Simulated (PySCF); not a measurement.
`Cl/C=C\Cl`: ΔSCF against reference XPS values

What was measured (core binding energies): C 1s of C2/C3 292.27 eV [1]. Sources and the comparison follow the method.

Compound: C2H2Cl2.
Z-matrix (Å and degrees, PBE0-D3(BJ)/def2-SVP geometry), rows numbered from 1:
```
Cl
C   1  1.7118
C   2  1.3343  1  124.46
Cl  3  1.7115  2  124.47  1    -0.08
H   2  1.0920  1  115.11  3   179.94
H   3  1.0919  2  120.42  1   179.88
```

Method: delta-SCF UKS SCAN, pcX-2 on the ionised atom, pcseg-1 elsewhere, spin-free X2C in PySCF 2.14.0. Binding energies are ΔSCF values: E(core-ionised, relaxed orbitals) − E(ground state) at a fixed geometry, referred to the vacuum level.

| atom | environment | level | this calculation (eV) | reference (eV) | difference (eV) | source |
| --- | --- | --- | --- | --- | --- | --- |
| C2/C3 | vinylic C–Cl carbon | C 1s | 292.34 | 292.27 | +0.07 | [1] |

[1] measured, gas; Wang, Chong, Molecules 2025, 30, 2887 (The role of exchange energy in modeling core-electron binding energies of strongly polar bonds) Note: vertical.

Problem. How well does this level of theory reproduce the measurements here?

Solution. The one measured value differs by +0.07 eV, too little evidence for a typical error. The calculation is vertical and has no vibrational structure, and measured positions depend on the energy calibration.

Problem. What does the calculation give for the levels without a reference value here?

Solution. Cl1/Cl4 Cl 1s 2829.38 eV; Cl1/Cl4 Cl 2p3/2 206.75 eV.

The first atom of each set that the bonding makes equivalent was ionised and stands for the set. The 2p values aren't plain energy differences: one relaxed spin-free 2p hole is combined with a matrix within the shell (ground-state 2p orbital-energy differences and spin–orbit coupling). 2p3/2, the mean of its two sublevels, lies a third of the splitting below the shell's mean and 2p1/2 two thirds above it; the statistical areas are 2:1. 2p1/2 minus 2p3/2 (ligand field included): Cl 1.65 eV. Isolated species at its PBE0-D3(BJ)/def2-SVP geometry, gas phase.

The PySCF run behind this (6 atoms in its input) needed 7.3 s of wall time on one thread of Arm Neoverse V1, with a peak memory of 0.37 GiB. The host was shared, so the time is rough.
